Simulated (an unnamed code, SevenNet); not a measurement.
For fluorite CaF₂, the machine-learned potential SevenNet-0 (trained on PBE and PBE+U data) gives:

| Item | Result |
|---|---|
| lattice constant a | 5.519 Å |
| elastic constant C11 | 142 GPa |
| elastic constant C44 | 26.7 GPa |
| Voigt–Reuss–Hill shear modulus | 34.7 GPa |

Question: What does r²SCAN (plane waves, PAW; the unnamed code) give for the same quantities?

Answer: 
- lattice constant a: 5.439 Å (drops by 1.4 %)
- elastic constant C11: 172 GPa (rises by 21 %)
- elastic constant C44: 35.2 GPa (goes up by 32 %)
- Voigt–Reuss–Hill shear modulus: 44.2 GPa (goes up by 27 %)

For comparison: lattice constant a 5.466 Å (measured, temperature not stated, not corrected to a static lattice; as tabulated in Råsander and Moram (2015), arXiv:1505.02379); elastic constant C11 164 GPa (measured, temperature not stated, no zero-point or thermal correction; as tabulated in Råsander and Moram (2015), arXiv:1505.02379); elastic constant C44 34 GPa (measured, temperature not stated, no zero-point or thermal correction; as tabulated in Råsander and Moram (2015), arXiv:1505.02379).

Changes are worked out from the printed values.

Unless a cell is named, each level is at its own relaxed cell (SevenNet-0 14.01, r²SCAN 13.41 Å³/atom).

The unnamed code's density-functional and Hartree–Fock values are scalar-relativistic unless marked +SOC, with PAW data made under PBE.
